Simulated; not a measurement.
Input file for the program:

Input:
```yaml
crystal:
  lattice:
    - [0.0, 3.1071471196, 3.1071471196]
    - [3.1071471196, 0.0, 3.1071471196]
    - [3.1071471196, 3.1071471196, 0.0]
  atoms:
    - { symbol: Ga, position: [0.0, 0.0, 0.0] }
    - { symbol: Sb, position: [0.25, 0.25, 0.25] }
kpoints:
  mp_grid: { grid: [11, 11, 11] }
  band_path:
    path:
      - [[0.0, 0.0, 0.0], [0.5, 0.0, 0.5], [0.625, 0.25, 0.625]]  # Γ-X-U
      - [[0.375, 0.375, 0.75], [0.0, 0.0, 0.0], [0.5, 0.5, 0.5], [0.5, 0.25, 0.75], [0.5, 0.0, 0.5]]  # K-Γ-L-W-X
    npoints: 18
basis: { xc_grid: 2 }
hamiltonian:
  xc: pbe
  pseudopotentials: { paw: { folder: ./paw }, kind: paw }
scf:
  n_extra_bands: 8
  convergence: { dr2_threshold: 0.0000000001 }
  occupations: { method: gaussian, width: 0.05 }
checkpoint: { write: metal.run }
output:
  forces: true
  stress: true
  eigenvalues: true
  cutoff_correction: 700 eV
  dos:
    e_range: [-15.0, 12.0]
    de: 0.05
    nscf_kmesh: { grid: [17, 17, 17] }
    projected: { site_lists: { cell: [Ga, Sb] } }
```

Output (shortened):

```
Pseudopotential: Ga, paw, valence charge 13
Pseudopotential: Sb, paw, valence charge 15
Functional definition: PBE
Crystal: 2 atoms, lattice volume = 59.995 Å³
Basis set: ecut = 420 eV, 1211 PW (Γ), exchange–correlation on 60×60×60 points (8 copies of the dense FFT grid, shifted against one another)
Bands: 22, of which v1, the nominal top of the filled ones, is band 14 counted from 1 (13 counted from 0)
Symmetry: 24 space group operations
Space group: F-43m (ITA 216), of the structure as read, at distance tolerance 3.9e-5 Å
k-points: 56 of 1331 (time reversal used)
SCF iter   1: F=—  HF=-10267.978640 eV  |F-HF|=—  |Δ(HF+E_count)|=         —  Δρ=3.08e-2  dr2=3.94e-1  ethr=3.10e-3  ⟨swp⟩=6.2  Hψ=6581  notcnv=0  defer=1
preconditioner: auto → none
SCF iter   2: F=—  HF=-10267.933257 eV  |F-HF|=—  |Δ(HF+E_count)|=   4.54e-2  Δρ=1.40e-2  dr2=7.15e-2  ethr=1.41e-3  ⟨swp⟩=2.0  Hψ=1954  notcnv=0  defer=174
SCF iter   3: F=—  HF=-10267.939910 eV  |F-HF|=—  |Δ(HF+E_count)|=   6.65e-3  Δρ=5.94e-3  dr2=2.07e-2  ethr=2.55e-4  ⟨swp⟩=2.2  Hψ=1863  notcnv=0  defer=174
SCF iter   4: F=—  HF=-10267.930017 eV  |F-HF|=—  |Δ(HF+E_count)|=   9.89e-3  Δρ=8.17e-4  dr2=1.79e-4  ethr=7.39e-5  ⟨swp⟩=2.0  Hψ=1837  notcnv=0  defer=174
SCF iter   5: F=—  HF=-10267.930094 eV  |F-HF|=—  |Δ(HF+E_count)|=   7.66e-5  Δρ=3.32e-4  dr2=2.53e-5  ethr=6.38e-7  ⟨swp⟩=2.4  Hψ=1801  notcnv=0  defer=174
SCF iter   6: F=—  HF=-10267.930107 eV  |F-HF|=—  |Δ(HF+E_count)|=   1.30e-5  Δρ=4.05e-5  dr2=6.21e-7  ethr=9.05e-8  ⟨swp⟩=2.0  Hψ=1843  notcnv=0  defer=174
SCF iter   7: F=—  HF=-10267.930107 eV  |F-HF|=—  |Δ(HF+E_count)|=   3.04e-8  Δρ=7.90e-6  dr2=3.54e-8  ethr=2.22e-9  ⟨swp⟩=2.0  Hψ=1897  notcnv=0  defer=174
SCF iter   8: F=—  HF=-10267.930107 eV  |F-HF|=—  |Δ(HF+E_count)|=   8.31e-8  Δρ=1.12e-6  dr2=7.65e-10  ethr=1.26e-10  ⟨swp⟩=2.2  Hψ=1352  notcnv=0  defer=174
SCF iter   9: F=-10267.930107 eV  HF=-10267.930107 eV  |F-HF|=1.82e-12  |Δ(HF+E_count)|=   1.38e-9  Δρ=2.23e-7  dr2=1.51e-11  ethr=1.00e-12  ⟨swp⟩=11.5  Hψ=6826  notcnv=0
SCF 1 converged in 9 iterations: F = -10267.930107 eV  dr2 = 1.51e-11
NSCF: frozen V_eff on 110 k-points
NSCF: frozen V_eff on 165 k-points
SCF converged after 9 iterations
Free energy (F): -10267.930107 eV
Harris-Foulkes:  -10267.930107 eV  (|F-HF|=1.82e-12)
Internal energy: -10267.930049 eV  (E = F + TS)
E sigma→0 (E₀):  -10267.930078 eV
Entropy (-TS):   -0.000058 eV (-0.029 meV/atom)
Estimated correction to a cutoff of 700 eV: -0.002032 eV
Fermi energy:    7.237193 eV
--- Per-component energies (eV) ---
  E_band       = -271.898184
  E_kinetic    = 274.021818
  E_local      = -3440.975305  (includes V_loc(G=0)·N_el)
  E_nonlocal   = 296.799092
  E_hartree    = 1754.190237
  E_xc         = -160.972232
  E_vxc        = -145.207051  (∫ρ·V_xc dr)
  E_paw        = -6535.719221  (= ΣΔE_a)
  E_vpaw       = -764.916952  (= ΣTr[D̂ρ^β])
  E_aug_tail   = -0.000081  (compensation charges beyond the density's cutoff)
  E_ewald      = -2455.274356
  E_smearing   = -0.000058  (= −TS)
  E_closure    =  0.000000  (closes the sum)
  Σ components = -10267.930107   (vs F -10267.930107, Δ=0.00e0)
  [band-id]    e_kinetic+e_local+e_nonlocal+2·e_hartree+e_vxc+e_vpaw+e_augmentation_tail = -271.898006   (vs E_band -271.898184, Δ=1.78e-4)
--- Forces (eV/Å), atoms counted from 1 ---
  atom   1  Ga     0.00000000     0.00000000     0.00000000
  atom   2  Sb     0.00000000     0.00000000     0.00000000
  max |Σ_I F_I| component: 2.03e-16 eV/Å
--- Stress (GPa, compression-positive) ---
       -0.000160       0.000000       0.000000
        0.000000      -0.000160       0.000000
        0.000000       0.000000      -0.000160
  P = ⅓ Tr σ = -0.0002 GPa (-0.002 kbar)
--- Band table (eV; the first three rows and the last of 56) ---
  k-point 0: bands = ["-21.4718", "-21.4718", "-21.4718", "-21.4563", "-21.4563", "-7.6936", "-7.6936", "-7.6936", "-7.6512", "-7.6512", "-3.9384", "6.9345", "7.2220", "7.2220", "7.2220", "10.0206", "10.0206", "10.0206", "12.9909", "15.8735", "15.8735", "16.6882"]
  k-point 1: bands = ["-21.4717", "-21.4716", "-21.4716", "-21.4562", "-21.4562", "-7.6955", "-7.6927", "-7.6927", "-7.6513", "-7.6513", "-3.8582", "5.7095", "7.0894", "7.0894", "7.9798", "10.2060", "10.2060", "10.2882", "13.4495", "15.2940", "15.2940", "16.3439"]
  k-point 2: bands = ["-21.4716", "-21.4711", "-21.4711", "-21.4561", "-21.4561", "-7.7005", "-7.6904", "-7.6904", "-7.6515", "-7.6515", "-3.6239", "4.2846", "6.7986", "6.7986", "8.0772", "10.5976", "10.5976", "11.2502", "14.3045", "14.8335", "14.8335", "16.1079"]
  k-point 55: bands = ["-21.4714", "-21.4697", "-21.4671", "-21.4566", "-21.4547", "-7.7266", "-7.6782", "-7.6741", "-7.6560", "-7.6514", "-1.6800", "0.7876", "3.9683", "4.5315", "10.2543", "11.4340", "11.9908", "12.2659", "16.1491", "17.1992", "18.3158", "19.1871"]
```

Cost: around 50 core-seconds (rough) on shared cores.

The PBE relaxation kept the symmetry of its start. The measured gap is 0.84 eV (E0, Γ; static lattice; as given in arXiv:2302.06325), which this level misses. Spin–orbit coupling is left out wherever it is not named.

Potentials: the earlier of the program's two PAW sets.

The program is a plane-wave DFT code.
